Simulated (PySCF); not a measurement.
# CS2: a look at the electrons, part 2 of 4

For CS2, the scripts below treat its π system by CASSCF and NEVPT2, see where an electron leaves and enters, pull one bond apart with RHF, UHF and CASSCF, localise its valence orbitals and compute its lowest excited states.

PySCF 2.14.0; Gaussian basis, gas phase. Earlier steps stand in the parts before.

### 4 Removing and adding an electron (B3LYP/def2-svpd)

Contents of input.py:

```python
import numpy as np
from pyscf import gto, scf, dft
from pyscf.scf import atom_ks, atom_hf
from scipy.linalg import block_diag

def solve(mol, dm0=None, hcore=None):
    mf = (dft.UKS if mol.spin else dft.RKS)(mol, xc='b3lyp')
    mf.grids.level = 3
    mf = mf.density_fit(auxbasis='def2-universal-jkfit')
    mf.conv_tol, mf.max_cycle = 1e-8, 80
    if hcore is not None:
        mf.get_hcore = lambda *args: hcore
    mf.kernel(dm0)
    if not mf.converged:
        mf = mf.newton().run(mf.mo_coeff, mf.mo_occ, max_cycle=30)
    assert mf.converged, 'SCF not converged'
    return mf

mol = gto.M(atom='''
S     -1.55011     0.00000     0.00000
C      0.00000    -0.00001     0.00000
S      1.55011     0.00000     0.00000
''', basis='def2-svpd', charge=0, spin=0, verbose=4)
mf = solve(mol)
out = dict(e0=mf.e_tot, dm0=mf.make_rdm1(), c=mf.mo_coeff, occ=mf.mo_occ, eps=mf.mo_energy)
for name, dq, spin in [('cation', 1, 1), ('anion', -1, 1)]:
    ion = mol.copy().set(charge=mol.charge + dq, spin=spin).build()
    mi = solve(ion)
    if spin and dq > 0 and mol.nao < 130:
        c, _, stable, _ = mi.stability(return_status=True)
        if not stable:
            mi = solve(ion, mi.make_rdm1(c, mi.mo_occ))
    print(name, 'vertical energy change / eV', (mi.e_tot - mf.e_tot) * 27.211386)
    out.update({'e_' + name: mi.e_tot, 'dm_' + name: mi.make_rdm1(), 's2_' + name: mi.spin_square()[0], 'eps_' + name: mi.mo_energy, 'occ_' + name: mi.mo_occ})
# spherically averaged free atoms, for the promolecule
atm = atom_ks.get_atm_nrks(mol, xc='b3lyp')
pro = block_diag(*[(atm[a[0]][2] * atm[a[0]][3]) @ atm[a[0]][2].T for a in mol._atom])
np.savez('result.npz', pro=pro, **out)
```

On the command line:

```bash
OMP_NUM_THREADS=1 python input.py
```

Standard output:

```text
[ENV] PYSCF_TMPDIR <dir>
[ENV] PYSCF_MAX_MEMORY 1650
[INPUT] verbose = 4
[INPUT] num. atoms = 3
[INPUT] num. electrons = 38
[INPUT] charge = 0
[INPUT] spin (= nelec alpha-beta = 2S) = 0
[INPUT] symmetry False subgroup None
[INPUT] Mole.unit = angstrom
[INPUT] Symbol           X                Y                Z      unit          X                Y                Z       unit  Magmom
[INPUT]  1 S     -1.550110000000   0.000000000000   0.000000000000 AA   -2.929283362950   0.000000000000   0.000000000000 Bohr   0.0
[INPUT]  2 C      0.000000000000  -0.000010000000   0.000000000000 AA    0.000000000000  -0.000018897261   0.000000000000 Bohr   0.0
[INPUT]  3 S      1.550110000000   0.000000000000   0.000000000000 AA    2.929283362950   0.000000000000   0.000000000000 Bohr   0.0

nuclear repulsion = 109.241736065367
number of shells = 30
number of NR pGTOs = 120
number of NR cGTOs = 74
basis = def2-svpd
ecp = {}

******** <class 'pyscf.df.df_jk.DFRKS'> ********
method = DFRKS
initial guess = minao
damping factor = 0
level_shift factor = 0
DIIS = <class 'pyscf.scf.diis.CDIIS'>
diis_start_cycle = 1
diis_space = 8
diis_damp = 0
SCF conv_tol = 1e-08
SCF conv_tol_grad = None
SCF max_cycles = 80
direct_scf = False
XC library pyscf.dft.libxc version 7.0.0
    S. Lehtola, C. Steigemann, M. J.T. Oliveira, and M. A.L. Marques.,  SoftwareX 7, 1–5 (2018)
XC functionals = b3lyp
    P. J. Stephens, F. J. Devlin, C. F. Chabalowski, and M. J. Frisch.,  J. Phys. Chem. 98, 11623 (1994)
radial grids:
    Treutler-Ahlrichs [JCP 102, 346 (1995); DOI:10.1063/1.469408] (M4) radial grids

becke partition: Becke, JCP 88, 2547 (1988); DOI:10.1063/1.454033
pruning grids: <function nwchem_prune at 0x770a99543740>
grids dens level: 3
symmetrized grids: False
atomic radii adjust function: <function treutler_atomic_radii_adjust at 0x770a99543ce0>
small_rho_cutoff = 0
Set gradient conv threshold to 0.0001
Initial guess from minao.
tot grids = 51880
******** <class 'pyscf.df.df.DF'> ********
auxbasis = def2-universal-jkfit
init E= -834.656369973609
[... the frontier-level lines of each cycle are left out ...]
cycle= 1 E= -834.248436985042  delta_E= 0.408  |g|= 0.149  |ddm|= 2.45
cycle= 2 E= -834.231176493738  delta_E= 0.0173  |g|= 0.303  |ddm|= 0.412
cycle= 3 E= -834.254446476289  delta_E= -0.0233  |g|= 0.0294  |ddm|= 0.286
cycle= 4 E= -834.254706577317  delta_E= -0.00026  |g|= 0.00827  |ddm|= 0.0419
cycle= 5 E= -834.254726833419  delta_E= -2.03e-05  |g|= 0.000432  |ddm|= 0.00992
cycle= 6 E= -834.254726883322  delta_E= -4.99e-08  |g|= 8.97e-05  |ddm|= 0.00128
cycle= 7 E= -834.25472688597  delta_E= -2.65e-09  |g|= 2.94e-06  |ddm|= 0.000274
Extra cycle  E= -834.254726885964  delta_E= 6.14e-12  |g|= 5.45e-06  |ddm|= 1.02e-05
converged SCF energy = -834.254726885964

******** <class 'pyscf.df.df_jk.DFUKS'> ********
method = DFUKS
initial guess = minao
damping factor = 0
level_shift factor = 0
DIIS = <class 'pyscf.scf.diis.CDIIS'>
diis_start_cycle = 1
diis_space = 8
diis_damp = 0
SCF conv_tol = 1e-08
SCF conv_tol_grad = None
SCF max_cycles = 80
direct_scf = False
number electrons alpha = 19  beta = 18
XC library pyscf.dft.libxc version 7.0.0
    S. Lehtola, C. Steigemann, M. J.T. Oliveira, and M. A.L. Marques.,  SoftwareX 7, 1–5 (2018)
XC functionals = b3lyp
    P. J. Stephens, F. J. Devlin, C. F. Chabalowski, and M. J. Frisch.,  J. Phys. Chem. 98, 11623 (1994)
radial grids:
    Treutler-Ahlrichs [JCP 102, 346 (1995); DOI:10.1063/1.469408] (M4) radial grids

becke partition: Becke, JCP 88, 2547 (1988); DOI:10.1063/1.454033
pruning grids: <function nwchem_prune at 0x770a99543740>
grids dens level: 3
symmetrized grids: False
atomic radii adjust function: <function treutler_atomic_radii_adjust at 0x770a99543ce0>
small_rho_cutoff = 0
Set gradient conv threshold to 0.0001
tot grids = 51880
******** <class 'pyscf.df.df.DF'> ********
auxbasis = def2-universal-jkfit
init E= -834.656369973609



cycle= 1 E= -833.857368568153  delta_E= 0.799  |g|= 0.166  |ddm|= 1.79
cycle= 2 E= -833.850519552255  delta_E= 0.00685  |g|= 0.234  |ddm|= 0.457
cycle= 3 E= -833.877328078337  delta_E= -0.0268  |g|= 0.0814  |ddm|= 0.289
cycle= 4 E= -833.880937259492  delta_E= -0.00361  |g|= 0.0116  |ddm|= 0.103
cycle= 5 E= -833.88114673024  delta_E= -0.000209  |g|= 0.00322  |ddm|= 0.0253
cycle= 6 E= -833.88118431557  delta_E= -3.76e-05  |g|= 0.00094  |ddm|= 0.0144
cycle= 7 E= -833.881186228409  delta_E= -1.91e-06  |g|= 0.000274  |ddm|= 0.00368
cycle= 8 E= -833.88118637134  delta_E= -1.43e-07  |g|= 6.24e-05  |ddm|= 0.00082
cycle= 9 E= -833.88118638381  delta_E= -1.25e-08  |g|= 7.36e-06  |ddm|= 0.000279
cycle= 10 E= -833.881186383958  delta_E= -1.49e-10  |g|= 1.43e-06  |ddm|= 2.89e-05
Extra cycle  E= -833.881186383956  delta_E= 2.27e-12  |g|= 2.11e-06  |ddm|= 4.53e-06
converged SCF energy = -833.881186383956  <S^2> = 0.77954365  2S+1 = 2.0293286
uhf_internal: lowest eigs of H = [4.03564970e-06 1.95723056e-01 2.13840054e-01]
<class 'pyscf.df.df_jk.DFUKS'> wavefunction is stable in the internal stability analysis
cation vertical energy change / eV 10.164554786771477

******** <class 'pyscf.df.df_jk.DFUKS'> ********
method = DFUKS
initial guess = minao
damping factor = 0
level_shift factor = 0
DIIS = <class 'pyscf.scf.diis.CDIIS'>
diis_start_cycle = 1
diis_space = 8
diis_damp = 0
SCF conv_tol = 1e-08
SCF conv_tol_grad = None
SCF max_cycles = 80
direct_scf = False
number electrons alpha = 20  beta = 19
XC library pyscf.dft.libxc version 7.0.0
    S. Lehtola, C. Steigemann, M. J.T. Oliveira, and M. A.L. Marques.,  SoftwareX 7, 1–5 (2018)
XC functionals = b3lyp
    P. J. Stephens, F. J. Devlin, C. F. Chabalowski, and M. J. Frisch.,  J. Phys. Chem. 98, 11623 (1994)
radial grids:
    Treutler-Ahlrichs [JCP 102, 346 (1995); DOI:10.1063/1.469408] (M4) radial grids

becke partition: Becke, JCP 88, 2547 (1988); DOI:10.1063/1.454033
pruning grids: <function nwchem_prune at 0x770a99543740>
grids dens level: 3
symmetrized grids: False
atomic radii adjust function: <function treutler_atomic_radii_adjust at 0x770a99543ce0>
small_rho_cutoff = 0
Set gradient conv threshold to 0.0001
tot grids = 51880
******** <class 'pyscf.df.df.DF'> ********
auxbasis = def2-universal-jkfit
init E= -834.656369973609




cycle= 1 E= -834.219718000925  delta_E= 0.437  |g|= 0.198  |ddm|= 1.81
cycle= 2 E= -834.199309646926  delta_E= 0.0204  |g|= 0.295  |ddm|= 0.838
cycle= 3 E= -834.254559701738  delta_E= -0.0553  |g|= 0.0751  |ddm|= 0.395
cycle= 4 E= -834.257570527524  delta_E= -0.00301  |g|= 0.0116  |ddm|= 0.0934
cycle= 5 E= -834.257674437634  delta_E= -0.000104  |g|= 0.00203  |ddm|= 0.0164
cycle= 6 E= -834.257682681918  delta_E= -8.24e-06  |g|= 0.000617  |ddm|= 0.00703
cycle= 7 E= -834.257683403958  delta_E= -7.22e-07  |g|= 0.00018  |ddm|= 0.00215
cycle= 8 E= -834.257683482645  delta_E= -7.87e-08  |g|= 3.38e-05  |ddm|= 0.000695
cycle= 9 E= -834.257683486474  delta_E= -3.83e-09  |g|= 6.91e-06  |ddm|= 0.000151
Extra cycle  E= -834.257683486484  delta_E= -9.55e-12  |g|= 1.02e-05  |ddm|= 2.09e-05
converged SCF energy = -834.257683486484  <S^2> = 0.75481565  2S+1 = 2.0048099
anion vertical energy change / eV -0.08045319799928856
Spherically averaged atomic KS for {'C', 'S'}

******** <class 'pyscf.scf.atom_ks.AtomSphAverageRKS'> ********
method = AtomSphAverageRKS
initial guess = vsap
damping factor = 0
level_shift factor = 0
diis_start_cycle = 1
diis_space = 12
SCF conv_tol = 1e-09
SCF conv_tol_grad = None
SCF max_cycles = 50
direct_scf = True
direct_scf_tol = 1e-13
XC library pyscf.dft.libxc version 7.0.0
    S. Lehtola, C. Steigemann, M. J.T. Oliveira, and M. A.L. Marques.,  SoftwareX 7, 1–5 (2018)
XC functionals = b3lyp
    P. J. Stephens, F. J. Devlin, C. F. Chabalowski, and M. J. Frisch.,  J. Phys. Chem. 98, 11623 (1994)
radial grids:
    Treutler-Ahlrichs [JCP 102, 346 (1995); DOI:10.1063/1.469408] (M4) radial grids

becke partition: Becke, JCP 88, 2547 (1988); DOI:10.1063/1.454033
pruning grids: <function nwchem_prune at 0x770a99543740>
grids dens level: 3
symmetrized grids: False
atomic radii adjust function: <function treutler_atomic_radii_adjust at 0x770a99543ce0>
User specified grid scheme (100, 434)
small_rho_cutoff = 0
Set gradient conv threshold to 3.16228e-05
tot grids = 23744
init E= -288.674057896234
cycle= 1 E= -288.675864529169  delta_E= -0.00181  |g|=    0  |ddm|= 0.184
cycle= 2 E= -288.676152895807  delta_E= -0.000288  |g|=    0  |ddm|= 0.107
cycle= 3 E= -288.676381019382  delta_E= -0.000228  |g|=    0  |ddm|= 0.0527
cycle= 4 E= -288.676388943033  delta_E= -7.92e-06  |g|=    0  |ddm|= 0.0175
cycle= 5 E= -288.676395309954  delta_E= -6.37e-06  |g|=    0  |ddm|= 0.00874
cycle= 6 E= -288.676395515905  delta_E= -2.06e-07  |g|=    0  |ddm|= 0.00282
cycle= 7 E= -288.676395681084  delta_E= -1.65e-07  |g|=    0  |ddm|= 0.00141
cycle= 8 E= -288.676395686431  delta_E= -5.35e-09  |g|=    0  |ddm|= 0.000454
cycle= 9 E= -288.676395690717  delta_E= -4.29e-09  |g|=    0  |ddm|= 0.000227
cycle= 10 E= -288.67639569092  delta_E= -2.02e-10  |g|=    0  |ddm|= 2.35e-05
Extra cycle  E= -288.67639569095  delta_E= -2.97e-11  |g|=    0  |ddm|= 3.36e-05
Atomic HF for atom  S  converged. SCF energy = -288.67639569095

******** <class 'pyscf.scf.atom_ks.AtomSphAverageRKS'> ********
method = AtomSphAverageRKS
initial guess = vsap
damping factor = 0
level_shift factor = 0
diis_start_cycle = 1
diis_space = 12
SCF conv_tol = 1e-09
SCF conv_tol_grad = None
SCF max_cycles = 50
direct_scf = True
direct_scf_tol = 1e-13
XC library pyscf.dft.libxc version 7.0.0
    S. Lehtola, C. Steigemann, M. J.T. Oliveira, and M. A.L. Marques.,  SoftwareX 7, 1–5 (2018)
XC functionals = b3lyp
    P. J. Stephens, F. J. Devlin, C. F. Chabalowski, and M. J. Frisch.,  J. Phys. Chem. 98, 11623 (1994)
radial grids:
    Treutler-Ahlrichs [JCP 102, 346 (1995); DOI:10.1063/1.469408] (M4) radial grids

becke partition: Becke, JCP 88, 2547 (1988); DOI:10.1063/1.454033
pruning grids: <function nwchem_prune at 0x770a99543740>
grids dens level: 3
symmetrized grids: False
atomic radii adjust function: <function treutler_atomic_radii_adjust at 0x770a99543ce0>
User specified grid scheme (100, 434)
small_rho_cutoff = 0
Set gradient conv threshold to 3.16228e-05
tot grids = 24752
init E= 71.5648766899681
cycle= 1 E= 71.5464944586395  delta_E= -0.0184  |g|=    0  |ddm|= 0.545
cycle= 2 E= 71.5411266495791  delta_E= -0.00537  |g|=    0  |ddm|= 0.325
cycle= 3 E= 71.5382682999686  delta_E= -0.00286  |g|=    0  |ddm|= 0.158
cycle= 4 E= 71.5380566148504  delta_E= -0.000212  |g|=    0  |ddm|= 0.0632
cycle= 5 E= 71.5379461365876  delta_E= -0.00011  |g|=    0  |ddm|= 0.0315
cycle= 6 E= 71.5379379039834  delta_E= -8.23e-06  |g|=    0  |ddm|= 0.0124
cycle= 7 E= 71.5379336317016  delta_E= -4.27e-06  |g|=    0  |ddm|= 0.0062
cycle= 8 E= 71.5379333117452  delta_E= -3.2e-07  |g|=    0  |ddm|= 0.00245
cycle= 9 E= 71.5379331458985  delta_E= -1.66e-07  |g|=    0  |ddm|= 0.00122
cycle= 10 E= 71.5379331334646  delta_E= -1.24e-08  |g|=    0  |ddm|= 0.000482
cycle= 11 E= 71.537933127021  delta_E= -6.44e-09  |g|=    0  |ddm|= 0.000241
cycle= 12 E= 71.5379331263417  delta_E= -6.79e-10  |g|=    0  |ddm|= 3.96e-05
Extra cycle  E= 71.5379331262886  delta_E= -5.31e-11  |g|=    0  |ddm|= 3.15e-05
Atomic HF for atom  C  converged. SCF energy = 71.5379331262886
```

Run time: 27 s. Hardware: 1 thread of Intel Xeon 6975P-C (Granite Rapids), shared host; peak memory 0.33 GiB.

The free atoms at the end serve only for the promolecule density; their printed energies are not used.

(Part 2 of 4 ends here.)
